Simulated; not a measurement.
**CH4 (triplet): the correlation ladder at distance H1–H2 along a hydrogen transfer = 1.041 Å, cc-pVDZ**

How much of the correlation energy of CH4 (triplet) does each wave-function method recover here?

Computed with an electronic-structure code, Gaussian basis. Level: cc-pVDZ, core rule «outside noble gas», up to 1 orbitals frozen.

The runs, in order: UHF; CCSD(T) on ROHF; CCSD(T) on UHF; BCCD(T) on ROHF; CISD; CCSDT(Q) on ROHF; CCSDT(Q) on UHF; CASSCF and MRCISD+Q, 4 electrons in 4 orbitals; CASSCF and NEVPT2, 4 electrons in 4 orbitals; CASSCF and MRCISD+Q, 8 electrons in 8 orbitals; CASSCF and NEVPT2, 8 electrons in 8 orbitals.

### Step 1. What is computed

The geometry derives from fragments relaxed apart (PBE0/def2-TZVP) and kept rigid, so it is no stationary point. A hydrogen atom is moved between rigid fragments.

5 atoms, charge 0, spin multiplicity 3.

Atoms are counted from 1 here; the program's logs count them from 0.

Bond lengths: H2–C3 1.312 Å, C3–H4 1.079 Å, C3–H5 1.079 Å. Angles: H2–C3–H4 112.6°, H2–C3–H5 112.6°, H4–C3–H5 134.8°.

In the tables R marks a restricted open-shell determinant and U an unrestricted one; 'valence' is the active space of 8 electrons in 8 orbitals; 'pair' is the active space of 4 electrons in 4 orbitals; energies count from the table's Hartree-Fock row.

### Step 2. UHF

The input, in.yaml:

```yaml
crystal:
  periodic: [false, false, false]
  atoms:
    - {symbol: H, position_ang: [-2.174811, 0.000000, 0.000000]}
    - {symbol: H, position_ang: [-1.133811, 0.000000, 0.000000]}
    - {symbol: C, position_ang: [0.178189, 0.000000, 0.000000]}
    - {symbol: H, position_ang: [0.592657, 0.000000, 0.996161]}
    - {symbol: H, position_ang: [0.592657, 0.000000, -0.996161]}
basis:
  gaussian: {orbitals: cc-pVDZ}
magnetization: {spin_polarized: true, initial_magnetization: 2}
hamiltonian: {xc: hf}
output: {orbitals: {seedname: orbitals}}
```

Run with:

```console
$ dft run in.yaml --threads 1 --pin off --events-out ev --progress --plain --max-ram 2746MiB --backend cpu
```

The log of the run:

```text
Functional definition: HF
  name "HF"
  cite "Fock, Z. Phys. 61, 126 (1930) doi:10.1007/BF01340294"
  parent pbe
  exchange = exact_x
  correlation = 0
303 factors; integrals over basis functions are off by at most 1.4e-3 eV
mean field evaluation 1: about -1088.1948 eV, gradient 1.0e1 eV
mean field evaluation 2: about -1088.1947 eV, gradient 1.0e1 eV
mean field evaluation 4: about -1089.1677 eV, gradient 1.7e0 eV
mean field evaluation 8: about -1089.2132 eV, gradient 5.6e-2 eV
mean field -1089.21327307 eV, -40.0278494899 hartree, gradient 1.2e-5 eV, S^2 2.054627; 0 other end points of the search recorded, 0 dependent functions left out
reference -1089.21327307 eV, -40.0278494899 hartree; 6, 4 occupied and 28, 30 virtual orbitals, 303 factors
Total energy: -1089.21327307 eV, -40.0278494899 hartree
```

Wall time 2.1 s (1 thread of AMD EPYC 7R13, shared host).

From the report: ⟨S²⟩ of the determinant 2.055 (pure triplet: 2.00).

### Step 3. CCSD(T) on ROHF

Edit in.yaml of step 2 so:

```diff
@@ -10,4 +10,4 @@
   gaussian: {orbitals: cc-pVDZ}
-magnetization: {spin_polarized: true, initial_magnetization: 2}
-hamiltonian: {xc: hf}
-output: {orbitals: {seedname: orbitals}}
+magnetization: {spin_polarized: false, initial_magnetization: 2}
+correlation: {method: ccsd_t, electrons: outside_noble_gas}
+output: {forces: true}
```

The command is unchanged.

The log of the run:

```text
Functional definition: HF
  name "HF"
  cite "Fock, Z. Phys. 61, 126 (1930) doi:10.1007/BF01340294"
  parent pbe
  exchange = exact_x
  correlation = 0
303 factors; integrals over basis functions are off by at most 1.4e-3 eV
mean field evaluation 1: about -1088.1499 eV, gradient 1.1e1 eV
mean field evaluation 2: about -1088.1497 eV, gradient 1.1e1 eV
mean field evaluation 4: about -1088.7535 eV, gradient 1.7e0 eV
mean field evaluation 8: about -1088.7822 eV, gradient 1.0e-1 eV
mean field evaluation 16: about -1088.7701 eV, gradient 4.7e-1 eV
mean field -1088.78262158 eV, -40.0120233396 hartree, gradient 2.1e-6 eV, S^2 2.000000; 0 other end points of the search recorded, 0 dependent functions left out
1 core orbitals not correlated: weight in the atoms' cores, before any rotation towards them, 1.000 or more for the frozen orbitals, at most 0.000 for the correlated occupied ones
reference -1088.78262158 eV, -40.0120233396 hartree; 5, 3 occupied and 28, 30 virtual orbitals, 303 factors
second order -3.84980400 eV of doubles, -0.20698899 eV of singles
cycle   1  -4.57543529 eV  change   -5.1e-1 eV  update   4.8e-2
cycle   2  -4.75594664 eV  change   -1.8e-1 eV  update   1.9e-2
cycle   3  -4.77267753 eV  change   -1.7e-2 eV  update   7.3e-3
cycle   4  -4.77444396 eV  change   -1.8e-3 eV  update   3.1e-3
cycle   5  -4.77464046 eV  change   -2.0e-4 eV  update   1.0e-3
cycle   6  -4.77470003 eV  change   -6.0e-5 eV  update   2.5e-4
cycle   7  -4.77472607 eV  change   -2.6e-5 eV  update   8.8e-5
cycle   8  -4.77471214 eV  change    1.4e-5 eV  update   3.3e-5
cycle   9  -4.77470740 eV  change    4.7e-6 eV  update   1.0e-5
cycle  10  -4.77470811 eV  change   -7.1e-7 eV  update   3.2e-6
cycle  11  -4.77470718 eV  change    9.3e-7 eV  update   9.4e-7
perturbative correction -0.09349375 eV, -0.0034358321 hartree
the calculation of the forces begins
mean field evaluation 32: about -1088.7826 eV, gradient 2.1e-6 eV
Total energy: -1093.65082251 eV, -40.1909264242 hartree
Atom 0 at    -2.174811     0.000000     0.000000 Å, force     0.074665     0.000000     0.000000 eV/Å
Atom 1 at    -1.133811     0.000000     0.000000 Å, force     1.058742     0.000000     0.000000 eV/Å
Atom 2 at     0.178189     0.000000     0.000000 Å, force    -2.511857    -0.000000    -0.000000 eV/Å
Atom 3 at     0.592657     0.000000     0.996161 Å, force     0.689225    -0.000000     0.328752 eV/Å
Atom 4 at     0.592657     0.000000    -0.996161 Å, force     0.689225     0.000000    -0.328752 eV/Å
Dipole moment:     0.131611    -0.000000    -0.000000 e Å
```

It took 1.1 s on 1 thread of AMD EPYC 7R13, shared host.

From the report: correlation -4.8682 eV; T1 0.028; largest double amplitude 0.06.

### Step 4. CCSD(T) on UHF

Edit in.yaml of step 3 so:

```diff
@@ -10,3 +10,3 @@
   gaussian: {orbitals: cc-pVDZ}
-magnetization: {spin_polarized: false, initial_magnetization: 2}
+magnetization: {spin_polarized: true, initial_magnetization: 2}
 correlation: {method: ccsd_t, electrons: outside_noble_gas}
```

The command is unchanged.

The log of the run:

```text
Functional definition: HF
  name "HF"
  cite "Fock, Z. Phys. 61, 126 (1930) doi:10.1007/BF01340294"
  parent pbe
  exchange = exact_x
  correlation = 0
303 factors; integrals over basis functions are off by at most 1.4e-3 eV
mean field evaluation 1: about -1088.1948 eV, gradient 1.0e1 eV
mean field evaluation 2: about -1088.1947 eV, gradient 1.0e1 eV
mean field evaluation 4: about -1089.1677 eV, gradient 1.7e0 eV
mean field evaluation 8: about -1089.2132 eV, gradient 5.6e-2 eV
mean field evaluation 16: about -1089.2054 eV, gradient 6.4e-1 eV
mean field -1089.21327307 eV, -40.0278494899 hartree, gradient 2.8e-6 eV, S^2 2.054627; 1 other end points of the search recorded, 0 dependent functions left out
1 core orbitals not correlated: weight in the atoms' cores, before any rotation towards them, 1.000 or more for the frozen orbitals, at most 0.000 for the correlated occupied ones
reference -1089.21327307 eV, -40.0278494899 hartree; 5, 3 occupied and 28, 30 virtual orbitals, 303 factors
second order -3.58507355 eV of doubles, -0.00000000 eV of singles
cycle   1  -4.11062117 eV  change   -5.3e-1 eV  update   5.1e-2
cycle   2  -4.32554170 eV  change   -2.1e-1 eV  update   2.3e-2
cycle   3  -4.35071090 eV  change   -2.5e-2 eV  update   8.1e-3
cycle   4  -4.35149326 eV  change   -7.8e-4 eV  update   2.1e-3
cycle   5  -4.35200757 eV  change   -5.1e-4 eV  update   6.5e-4
cycle   6  -4.35211965 eV  change   -1.1e-4 eV  update   2.3e-4
cycle   7  -4.35217538 eV  change   -5.6e-5 eV  update   8.6e-5
cycle   8  -4.35218649 eV  change   -1.1e-5 eV  update   3.5e-5
cycle   9  -4.35218343 eV  change    3.1e-6 eV  update   1.3e-5
cycle  10  -4.35218559 eV  change   -2.2e-6 eV  update   4.2e-6
cycle  11  -4.35218531 eV  change    2.8e-7 eV  update   1.3e-6
perturbative correction -0.08529412 eV, -0.0031345010 hartree
the calculation of the forces begins
mean field evaluation 32: about -1089.2136 eV, gradient 9.1e-3 eV
Total energy: -1093.65075250 eV, -40.1909238511 hartree
Atom 0 at    -2.174811     0.000000     0.000000 Å, force     0.072520     0.000000    -0.000000 eV/Å
Atom 1 at    -1.133811     0.000000     0.000000 Å, force     1.065389    -0.000000     0.000000 eV/Å
Atom 2 at     0.178189     0.000000     0.000000 Å, force    -2.515156     0.000000     0.000000 eV/Å
Atom 3 at     0.592657     0.000000     0.996161 Å, force     0.688624    -0.000000     0.326522 eV/Å
Atom 4 at     0.592657     0.000000    -0.996161 Å, force     0.688624     0.000000    -0.326522 eV/Å
Dipole moment:     0.131539    -0.000000    -0.000000 e Å
```

Run time: 1.2 s. Hardware: 1 thread of AMD EPYC 7R13, shared host.

From the report: ⟨S²⟩ of the determinant 2.055 (pure triplet: 2.00); correlation -4.4375 eV; T1 0.015; largest double amplitude 0.06.

### Step 5. BCCD(T) on ROHF

Edit in.yaml of step 4 so:

```diff
@@ -10,4 +10,3 @@
   gaussian: {orbitals: cc-pVDZ}
-magnetization: {spin_polarized: true, initial_magnetization: 2}
-correlation: {method: ccsd_t, electrons: outside_noble_gas}
-output: {forces: true}
+magnetization: {spin_polarized: false, initial_magnetization: 2}
+correlation: {method: bccd_t, electrons: outside_noble_gas}
```

Launched as before.

The log of the run:

```text
Functional definition: HF
  name "HF"
  cite "Fock, Z. Phys. 61, 126 (1930) doi:10.1007/BF01340294"
  parent pbe
  exchange = exact_x
  correlation = 0
303 factors; integrals over basis functions are off by at most 1.4e-3 eV
mean field evaluation 1: about -1088.1499 eV, gradient 1.1e1 eV
mean field evaluation 2: about -1088.1497 eV, gradient 1.1e1 eV
mean field evaluation 4: about -1088.7535 eV, gradient 1.7e0 eV
mean field evaluation 8: about -1088.7822 eV, gradient 1.0e-1 eV
mean field evaluation 16: about -1088.7701 eV, gradient 4.7e-1 eV
mean field -1088.78262158 eV, -40.0120233396 hartree, gradient 2.1e-6 eV, S^2 2.000000; 0 other end points of the search recorded, 0 dependent functions left out
1 core orbitals not correlated: weight in the atoms' cores, before any rotation towards them, 1.000 or more for the frozen orbitals, at most 0.000 for the correlated occupied ones
reference -1088.78262158 eV, -40.0120233396 hartree; 5, 3 occupied and 28, 30 virtual orbitals, 303 factors
second order -3.84980400 eV of doubles, -0.20698899 eV of singles
cycle   1  -4.60598630 eV  change   -5.4e-1 eV  update   4.9e-2
cycle   2  -4.76659299 eV  change   -1.6e-1 eV  update   2.0e-2
cycle   3  -4.77873155 eV  change   -1.2e-2 eV  update   8.2e-3
cycle   4  -4.77772378 eV  change    1.0e-3 eV  update   4.2e-3
cycle   5  -4.77793875 eV  change   -2.1e-4 eV  update   1.6e-3
cycle   6  -4.77805257 eV  change   -1.1e-4 eV  update   4.6e-4
cycle   7  -4.77810544 eV  change   -5.3e-5 eV  update   1.5e-4
cycle   8  -4.77804846 eV  change    5.7e-5 eV  update   5.7e-5
cycle   9  -4.77802535 eV  change    2.3e-5 eV  update   1.5e-5
cycle  10  -4.77801995 eV  change    5.4e-6 eV  update   5.1e-6
perturbative correction -0.08971317 eV, -0.0032968983 hartree
Total energy: -1093.65035470 eV, -40.1909092324 hartree
```

Wall time 0.79 s (1 thread of AMD EPYC 7R13, shared host).

From the report: correlation -4.8677 eV; largest double amplitude 0.06.

### Step 6. CISD

Edit in.yaml of step 5 so:

```diff
@@ -11,2 +11,2 @@
 magnetization: {spin_polarized: false, initial_magnetization: 2}
-correlation: {method: bccd_t, electrons: outside_noble_gas}
+correlation: {active_space: {ras: {orbitals: [3, 2, 28], electrons: 8, max_holes: 2, max_particles: 2}, fixed_orbitals: true}}
```

Same command.

The log of the run:

```text
Functional definition: HF
  name "HF"
  cite "Fock, Z. Phys. 61, 126 (1930) doi:10.1007/BF01340294"
  parent pbe
  exchange = exact_x
  correlation = 0
303 factors; integrals over basis functions are off by at most 1.4e-3 eV
mean field evaluation 1: about -1088.1499 eV, gradient 1.1e1 eV
mean field evaluation 2: about -1088.1497 eV, gradient 1.1e1 eV
mean field evaluation 4: about -1088.7535 eV, gradient 1.7e0 eV
mean field evaluation 8: about -1088.7822 eV, gradient 1.0e-1 eV
mean field -1088.78262158 eV, -40.0120233396 hartree, gradient 2.1e-6 eV, S^2 2.000000; 0 other end points of the search recorded, 0 dependent functions left out
reference -1088.78262158 eV, -40.0120233396 hartree; 6, 4 occupied and 28, 30 virtual orbitals, 303 factors
state -1093.35347093 eV, -40.1799989551 hartree
Total energy: -1093.35347093 eV, -40.1799989551 hartree
```

It took 0.85 s on 1 thread of AMD EPYC 7R13, shared host.

From the report: 17,230 determinants.

### Step 7. CCSDT(Q) on ROHF

Edit in.yaml of step 6 so:

```diff
@@ -11,2 +11,2 @@
 magnetization: {spin_polarized: false, initial_magnetization: 2}
-correlation: {active_space: {ras: {orbitals: [3, 2, 28], electrons: 8, max_holes: 2, max_particles: 2}, fixed_orbitals: true}}
+correlation: {method: ccsdt_q, electrons: outside_noble_gas}
```

Same command.

The log of the run:

```text
Functional definition: HF
  name "HF"
  cite "Fock, Z. Phys. 61, 126 (1930) doi:10.1007/BF01340294"
  parent pbe
  exchange = exact_x
  correlation = 0
596 factors; integrals over basis functions are off by at most 1.8e-7 eV
mean field evaluation 1: about -1088.1499 eV, gradient 1.1e1 eV
mean field evaluation 2: about -1088.1498 eV, gradient 1.1e1 eV
mean field evaluation 4: about -1088.7535 eV, gradient 1.7e0 eV
mean field evaluation 8: about -1088.7822 eV, gradient 1.0e-1 eV
mean field evaluation 16: about -1088.7701 eV, gradient 4.7e-1 eV
mean field -1088.78263016 eV, -40.0120236550 hartree, gradient 2.1e-6 eV, S^2 2.000000; 0 other end points of the search recorded, 0 dependent functions left out
1 core orbitals not correlated: weight in the atoms' cores, before any rotation towards them, 1.000 or more for the frozen orbitals, at most 0.000 for the correlated occupied ones
reference -1088.78263016 eV, -40.0120236550 hartree; 5, 3 occupied and 28, 30 virtual orbitals, 596 factors
second order -3.84981391 eV of doubles, -0.20698863 eV of singles
cycle   1  -4.57542141 eV  change   -5.1e-1 eV  update   5.3e-2
cycle   2  -4.85704795 eV  change   -2.8e-1 eV  update   2.3e-2
cycle   3  -4.87992641 eV  change   -2.3e-2 eV  update   8.5e-3
cycle   4  -4.88079016 eV  change   -8.6e-4 eV  update   4.6e-3
cycle   5  -4.88254902 eV  change   -1.8e-3 eV  update   1.4e-3
cycle   6  -4.88256127 eV  change   -1.2e-5 eV  update   4.7e-4
cycle   7  -4.88267352 eV  change   -1.1e-4 eV  update   1.5e-4
cycle   8  -4.88275576 eV  change   -8.2e-5 eV  update   5.3e-5
cycle   9  -4.88271425 eV  change    4.2e-5 eV  update   2.3e-5
cycle  10  -4.88269761 eV  change    1.7e-5 eV  update   8.9e-6
cycle  11  -4.88270293 eV  change   -5.3e-6 eV  update   3.5e-6
cycle  12  -4.88270443 eV  change   -1.5e-6 eV  update   1.5e-6
cycle  13  -4.88270537 eV  change   -9.4e-7 eV  update   4.6e-7
perturbative correction -0.00438093 eV, -0.0001609963 hartree
Total energy: -1093.66971646 eV, -40.1916207641 hartree
```

Run time: 5.5 s. Hardware: 1 thread of AMD EPYC 7R13, shared host.

From the report: correlation -4.8871 eV; T1 0.028; largest double amplitude 0.06.

### Step 8. CCSDT(Q) on UHF

Edit in.yaml of step 7 so:

```diff
@@ -10,3 +10,3 @@
   gaussian: {orbitals: cc-pVDZ}
-magnetization: {spin_polarized: false, initial_magnetization: 2}
+magnetization: {spin_polarized: true, initial_magnetization: 2}
 correlation: {method: ccsdt_q, electrons: outside_noble_gas}
```

Same command.

The log of the run:

```text
Functional definition: HF
  name "HF"
  cite "Fock, Z. Phys. 61, 126 (1930) doi:10.1007/BF01340294"
  parent pbe
  exchange = exact_x
  correlation = 0
596 factors; integrals over basis functions are off by at most 1.8e-7 eV
mean field evaluation 1: about -1088.1948 eV, gradient 1.0e1 eV
mean field evaluation 2: about -1088.1947 eV, gradient 1.0e1 eV
mean field evaluation 4: about -1089.1677 eV, gradient 1.7e0 eV
mean field evaluation 8: about -1089.2132 eV, gradient 5.6e-2 eV
mean field evaluation 16: about -1089.2054 eV, gradient 6.4e-1 eV
mean field -1089.21328084 eV, -40.0278497755 hartree, gradient 2.8e-6 eV, S^2 2.054627; 1 other end points of the search recorded, 0 dependent functions left out
1 core orbitals not correlated: weight in the atoms' cores, before any rotation towards them, 1.000 or more for the frozen orbitals, at most 0.000 for the correlated occupied ones
reference -1089.21328084 eV, -40.0278497755 hartree; 5, 3 occupied and 28, 30 virtual orbitals, 596 factors
second order -3.58508208 eV of doubles, -0.00000000 eV of singles
cycle   1  -4.11060798 eV  change   -5.3e-1 eV  update   5.5e-2
cycle   2  -4.42025576 eV  change   -3.1e-1 eV  update   2.6e-2
cycle   3  -4.45108256 eV  change   -3.1e-2 eV  update   9.6e-3
cycle   4  -4.45177566 eV  change   -6.9e-4 eV  update   4.1e-3
cycle   5  -4.45265737 eV  change   -8.8e-4 eV  update   1.2e-3
cycle   6  -4.45287100 eV  change   -2.1e-4 eV  update   5.0e-4
cycle   7  -4.45309960 eV  change   -2.3e-4 eV  update   2.0e-4
cycle   8  -4.45319118 eV  change   -9.2e-5 eV  update   7.3e-5
cycle   9  -4.45315768 eV  change    3.3e-5 eV  update   2.9e-5
cycle  10  -4.45314680 eV  change    1.1e-5 eV  update   1.0e-5
cycle  11  -4.45315440 eV  change   -7.6e-6 eV  update   3.7e-6
cycle  12  -4.45315576 eV  change   -1.4e-6 eV  update   1.5e-6
cycle  13  -4.45315673 eV  change   -9.7e-7 eV  update   6.6e-7
perturbative correction -0.00397258 eV, -0.0001459898 hartree
Total energy: -1093.67041015 eV, -40.1916462566 hartree
```

Run time: 4.6 s. Hardware: 1 thread of AMD EPYC 7R13, shared host.

From the report: ⟨S²⟩ of the determinant 2.055 (pure triplet: 2.00); correlation -4.4571 eV; T1 0.016; largest double amplitude 0.06.

### Step 9. CASSCF and MRCISD+Q, 4 electrons in 4 orbitals

Edit in.yaml of step 8 so:

```diff
@@ -10,3 +10,3 @@
   gaussian: {orbitals: cc-pVDZ}
-magnetization: {spin_polarized: true, initial_magnetization: 2}
-correlation: {method: ccsdt_q, electrons: outside_noble_gas}
+magnetization: {spin_polarized: false, initial_magnetization: 2}
+correlation: {method: fic_mrcisd_q, electrons: outside_noble_gas, active_space: {window: {electrons: 4, orbitals: 4}}}
```

The command is unchanged.

The log of the run:

```text
Functional definition: HF
  name "HF"
  cite "Fock, Z. Phys. 61, 126 (1930) doi:10.1007/BF01340294"
  parent pbe
  exchange = exact_x
  correlation = 0
303 factors; integrals over basis functions are off by at most 1.4e-3 eV
mean field evaluation 1: about -1088.1499 eV, gradient 1.1e1 eV
mean field evaluation 2: about -1088.1497 eV, gradient 1.1e1 eV
mean field evaluation 4: about -1088.7535 eV, gradient 1.7e0 eV
mean field evaluation 8: about -1088.7822 eV, gradient 1.0e-1 eV
mean field -1088.78262158 eV, -40.0120233396 hartree, gradient 2.1e-6 eV, S^2 2.000000; 0 other end points of the search recorded, 0 dependent functions left out
reference -1088.78262158 eV, -40.0120233396 hartree; 6, 4 occupied and 28, 30 virtual orbitals, 303 factors
state -1089.60365397 eV, -40.0421957235 hartree
contracted CI cycle   1: correlation 0.00000000 eV, 0.0000000000 hartree, residual 1.70e1 eV
contracted CI cycle   2: correlation -3.71655661 eV, -0.1365809363 hartree, residual 2.68e0 eV
contracted CI cycle   3: correlation -3.82066899 eV, -0.1404069958 hartree, residual 6.15e-1 eV
contracted CI cycle   4: correlation -3.82641171 eV, -0.1406180368 hartree, residual 1.40e-1 eV
contracted CI cycle   5: correlation -3.82672158 eV, -0.1406294243 hartree, residual 4.04e-2 eV
contracted CI cycle   6: correlation -3.82674768 eV, -0.1406303835 hartree, residual 1.37e-2 eV
contracted CI cycle   7: correlation -3.82675085 eV, -0.1406304998 hartree, residual 4.23e-3 eV
contracted CI cycle   8: correlation -3.82675116 eV, -0.1406305113 hartree, residual 1.23e-3 eV
state -1089.60365397 eV, -40.0421957235 hartree; corrected -1093.65690428 eV, -40.1911499251 hartree
Total energy: -1093.65690428 eV, -40.1911499251 hartree
```

It took 0.67 s on 1 thread of AMD EPYC 7R13, shared host.

From the report: 18 determinants; active occupations 1.96, 1.00, 1.00, 0.04.

### Step 10. CASSCF and NEVPT2, 4 electrons in 4 orbitals

Edit in.yaml of step 9 so:

```diff
@@ -11,2 +11,2 @@
 magnetization: {spin_polarized: false, initial_magnetization: 2}
-correlation: {method: fic_mrcisd_q, electrons: outside_noble_gas, active_space: {window: {electrons: 4, orbitals: 4}}}
+correlation: {method: sc_nevpt2, electrons: outside_noble_gas, active_space: {window: {electrons: 4, orbitals: 4}}}
```

The command is unchanged.

The log of the run:

```text
Functional definition: HF
  name "HF"
  cite "Fock, Z. Phys. 61, 126 (1930) doi:10.1007/BF01340294"
  parent pbe
  exchange = exact_x
  correlation = 0
303 factors; integrals over basis functions are off by at most 1.4e-3 eV
mean field evaluation 1: about -1088.1499 eV, gradient 1.1e1 eV
mean field evaluation 2: about -1088.1497 eV, gradient 1.1e1 eV
mean field evaluation 4: about -1088.7535 eV, gradient 1.7e0 eV
mean field evaluation 8: about -1088.7822 eV, gradient 1.0e-1 eV
mean field -1088.78262158 eV, -40.0120233396 hartree, gradient 2.1e-6 eV, S^2 2.000000; 0 other end points of the search recorded, 0 dependent functions left out
reference -1088.78262158 eV, -40.0120233396 hartree; 6, 4 occupied and 28, 30 virtual orbitals, 303 factors
state -1089.60365397 eV, -40.0421957235 hartree
state -1089.60365397 eV, -40.0421957235 hartree; corrected -1092.91169266 eV, -40.1637639032 hartree
Total energy: -1092.91169266 eV, -40.1637639032 hartree
```

Wall time 0.28 s (1 thread of AMD EPYC 7R13, shared host).

From the report: 18 determinants; active occupations 1.96, 1.00, 1.00, 0.04.

(Part 1 of 2 ends here.)
